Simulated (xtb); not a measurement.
xtb input (GFN2-xTB):

```bash
xtb mol.xyz --gfn 2 --ohess tight --chrg 1 --uhf 1
```
mol.xyz:
```
2

O      0.05369519    -0.02883414    -0.54290887
O     -0.04530199     0.07014584     0.53168457
```

Output:

```
-----------------------------------------------------------
     |                   =====================                   |
     |                           x T B                           |
     |                   =====================                   |
     |                         S. Grimme                         |
     |          Mulliken Center for Theoretical Chemistry        |
     |                    University of Bonn                     |
      -----------------------------------------------------------

   xtb is free software: you can redistribute it and/or modify it under
   the terms of the GNU Lesser General Public License as published by
   the Free Software Foundation, either version 3 of the License, or
   (at your option) any later version.

   xtb is distributed in the hope that it will be useful,
   but WITHOUT ANY WARRANTY; without even the implied warranty of
   MERCHANTABILITY or FITNESS FOR A PARTICULAR PURPOSE.  See the
   GNU Lesser General Public License for more details.

   Cite this work as:
   * C. Bannwarth, E. Caldeweyher, S. Ehlert, A. Hansen, P. Pracht,
     J. Seibert, S. Spicher, S. Grimme, WIREs Comput. Mol. Sci., 2020, 11,
     e01493. DOI: 10.1002/wcms.1493

   for GFN2-xTB:
   * C. Bannwarth, S. Ehlert and S. Grimme., J. Chem. Theory Comput., 2019,
     15, 1652-1671. DOI: 10.1021/acs.jctc.8b01176
   for GFN1-xTB:
   * S. Grimme, C. Bannwarth, P. Shushkov, J. Chem. Theory Comput., 2017,
     13, 1989-2009. DOI: 10.1021/acs.jctc.7b00118
   for GFN0-xTB:
   * P. Pracht, E. Caldeweyher, S. Ehlert, S. Grimme, ChemRxiv, 2019, preprint.
     DOI: 10.26434/chemrxiv.8326202.v1
   for GFN-FF:
   * S. Spicher and S. Grimme, Angew. Chem. Int. Ed., 2020, 59, 15665-15673.
     DOI: 10.1002/anie.202004239

   for ALPB and GBSA implicit solvation:
   * S. Ehlert, M. Stahn, S. Spicher, S. Grimme, J. Chem. Theory Comput.,
     2021, 17, 4250-4261. DOI: 10.1021/acs.jctc.1c00471

   for ddCOSMO and CPCM-X implicit solvation:
   * M. Stahn, S. Ehlert, S. Grimme, J. Phys. Chem. A,
     2023, XX, XXXX-XXXX. DOI: 10.1021/acs.jpca.3c04382

   for DFT-D4:
   * E. Caldeweyher, C. Bannwarth and S. Grimme, J. Chem. Phys., 2017,
     147, 034112. DOI: 10.1063/1.4993215
   * E. Caldeweyher, S. Ehlert, A. Hansen, H. Neugebauer, S. Spicher,
     C. Bannwarth and S. Grimme, J. Chem. Phys., 2019, 150, 154122.
     DOI: 10.1063/1.5090222
   * E. Caldeweyher, J.-M. Mewes, S. Ehlert and S. Grimme, Phys. Chem. Chem. Phys.
     2020, 22, 8499-8512. DOI: 10.1039/D0CP00502A

   for sTDA-xTB:
   * S. Grimme and C. Bannwarth, J. Chem. Phys., 2016, 145, 054103.
     DOI: 10.1063/1.4959605

   in the mass-spec context:
   * V. Asgeirsson, C. Bauer and S. Grimme, Chem. Sci., 2017, 8, 4879.
[...]
Topologies differ in total number of bonds
Writing topology from bond orders to xtbtopo.mol

molecular dipole:
                 x           y           z       tot (Debye)
 q only:        0.008       0.039      -0.011
   full:        0.008       0.039      -0.011       0.105
molecular quadrupole (traceless):
                xx          xy          yy          xz          yz          zz
 q only:       -0.526      -0.013      -0.524      -0.147       0.146       1.051
  q+dip:       -0.079      -0.002      -0.077      -0.022       0.021       0.156
   full:        0.236       0.007       0.238       0.066      -0.067      -0.474

           -------------------------------------------------
          |                Geometry Summary                 |
           -------------------------------------------------

      molecular mass/u    :       31.9988098
   center of mass at/Å    :        0.0041967       0.0206558      -0.0056122
  moments of inertia/u·Å² :       -0.1397148E-15   0.9662363E+01   0.9662363E+01
rotational constants/cm⁻¹ :       -0.1206575E+18   0.1744670E+01   0.1744670E+01

 * 1 selected distances

     #   Z          #   Z                                           value/Å
     0   0          0   0                                         0.0000000 (max)
Molecule has the following symmetry elements: (i) (Cinf) (C2) 2*(sigma)
It seems to be the Dinfh point group

 * 0 distinct bonds (by element types)

   Z      Z             #   av. dist./Å        max./Å        min./Å

           -------------------------------------------------
          |               Frequency Printout                |
           -------------------------------------------------
 vibrational frequencies (cm⁻¹)
eigval :        0.00     0.00     0.00     0.00     0.00  1987.87
 reduced masses (amu)
   1: 16.00   2: 16.00   3: 16.00   4: 16.00   5: 16.00   6: 16.00
 IR intensities (km·mol⁻¹)
   1:  0.00   2:  0.00   3: 30.47   4: 30.47   5: 30.47   6:  0.00
 Raman intensities (Ä⁴*amu⁻¹)
   1:  0.00   2:  0.00   3:  0.00   4:  0.00   5:  0.00   6:  0.00
 output can be read by thermo (or use thermo option).
 writing <g98.out> molden fake output.
 recommended (thermochemical) frequency scaling factor: 1.0
           -------------------------------------------------
          |             Thermodynamic Functions             |
           -------------------------------------------------

din symmetry found (for desy threshold:  0.10E+00) used in thermo

          ...................................................
          :                      SETUP                      :
          :.................................................:
          :  # frequencies                           1      :
          :  # imaginary freq.                       0      :
          :  linear?                              true      :
          :  only rotor calc.                    false      :
          :  symmetry                              din      :
          :  rotational number                       2      :
          :  scaling factor                  1.0000000      :
          :  rotor cutoff                   50.0000000 cm⁻¹ :
          :  imag. cutoff                  -20.0000000 cm⁻¹ :
          :.................................................:

    mode    ω/cm⁻¹     T·S(HO)/kcal·mol⁻¹    T·S(FR)/kcal·mol⁻¹   T·S(vib)
   ------------------------------------------------------------------------
   ------------------------------------------------------------------------

   temp. (K)  partition function   enthalpy   heat capacity  entropy
                                   cal/mol     cal/K/mol   cal/K/mol   J/K/mol
 298.15  VIB   1.00                    0.388      0.012      0.001
         ROT   59.4                  592.502      1.987     10.103
         INT   59.4                  592.889      2.000     10.105
         TR   0.175E+27             1481.254      4.968     36.305
         TOT                        2074.1432     6.9679    46.4099   194.1788

       T/K    H(0)-H(T)+PV         H(T)/Eh          T*S/Eh         G(T)/Eh
   ------------------------------------------------------------------------
    298.15    0.330536E-02    0.783406E-02    0.220508E-01   -0.142168E-01
   ------------------------------------------------------------------------

         :::::::::::::::::::::::::::::::::::::::::::::::::::::
         ::                  THERMODYNAMIC                  ::
         :::::::::::::::::::::::::::::::::::::::::::::::::::::
         :: total free energy          -7.298993784170 Eh   ::
         ::.................................................::
         :: total energy               -7.284777022276 Eh   ::
         :: zero point energy           0.004528697778 Eh   ::
         :: G(RRHO) w/o ZPVE           -0.018745459672 Eh   ::
         :: G(RRHO) contrib.           -0.014216761894 Eh   ::
         :::::::::::::::::::::::::::::::::::::::::::::::::::::

optimized geometry written to: xtbopt.xyz

           -------------------------------------------------
          | TOTAL ENERGY               -7.284777022276 Eh   |
          | TOTAL ENTHALPY             -7.276942966846 Eh   |
          | TOTAL FREE ENERGY          -7.298993784170 Eh   |
          | GRADIENT NORM               0.000408055303 Eh/α |
          | HOMO-LUMO GAP               0.000000000001 eV   |
           -------------------------------------------------

------------------------------------------------------------------------
Note: The following floating-point exceptions are signalling: IEEE_DENORMAL
normal termination of xtb
------------------------------------------------------------------------
 total:
 SCF:
 ANC optimizer:
 analytical hessian:
```
